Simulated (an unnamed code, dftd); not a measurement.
System: SO, charge 0, triplet. SO (SMILES O=S, triplet).
B3LYP-D3(BJ)/def2-TZVP minimum from the unnamed code:
```xyz
2

O      0.0000     0.0000    -0.9933
S      0.0000     0.0000     0.4966
```
Charge 0, spin multiplicity 3.

Quantity: enthalpy of formation at 298 K (by atomisation, with harmonic B3LYP-D3(BJ) thermal terms and the atoms' measured values of the G2/97 table; no spin-orbit terms), in kJ/mol. Radicals and triplets start from unrestricted determinants; spin-orbit coupling is neglected. Correlated methods leave the cores frozen. Rows without X2C or -DK are non-relativistic. CBS(X,Y): correlation extrapolated as X^-3, Hartree-Fock from the larger set (Q,5: extrapolated as (X+1)exp(-9√X)). A bracket is a step between two methods taken in the basis named. Functionals run without relativity, which enters their misses. Double hybrids freeze cores in their MP2 part. '+ core + X2C': CCSD(T) terms for core correlation (cc-pwCVTZ, 1s frozen past Ne) and scalar relativity (cc-pVTZ-DK). The UHF reference of OS (O=S, triplet) is spin-contaminated (<S^2> up to 0.06 over the pure value in the sets run).

Measured: 1.2 kcal/mol, 5.0 kJ/mol (G2/97 table in ASE (Curtiss et al.)); atomic spin-orbit terms, which the calculations lack, would raise the computed values.

| level | program | enthalpy of formation at 298 K (kJ/mol) | error against that value |
|---|---|---|---|
| HF/cc-pV(5+d)Z | unnamed code | 296.1 | 291.1 |
| B3LYP-D4/def2-TZVPD | unnamed code + dftd4 | -2.7 | -7.7 |
| B2PLYP/def2-TZVPD | unnamed code | 1.2 | -3.8 |
| B2GP-PLYP-D3(BJ)/def2-TZVPD | unnamed code + dftd3 | 9.7 | 4.7 |
| CCSD/CBS(cc-pV(T+d)Z,cc-pV(Q+d)Z) | unnamed code | 40.3 | 35.3 |
| CCSD(T)/cc-pV(D+d)Z | unnamed code | 109.4 | 104.4 |
| CCSD(T)/CBS(cc-pV(Q+d)Z,cc-pV(5+d)Z) + core + X2C | unnamed code | 2.4 | -2.6 |
| CCSDT(Q)/cc-pV(D+d)Z | unnamed code | 105.6 | 100.6 |
| CCSD(T)/CBS(cc-pV(Q+d)Z,cc-pV(5+d)Z) + [CCSDT(Q) - CCSD(T)]/cc-pV(Q+d)Z + core + X2C | unnamed code | 0.0 | -5.0 |
| CCSD(T)/CBS(cc-pV(Q+d)Z,cc-pV(5+d)Z) + [CCSDT(Q) - CCSD(T)]/cc-pV(Q+d)Z + [CCSDTQ - CCSDT(Q)]/cc-pV(D+d)Z + core + X2C | unnamed code | 0.5 | -4.5 |
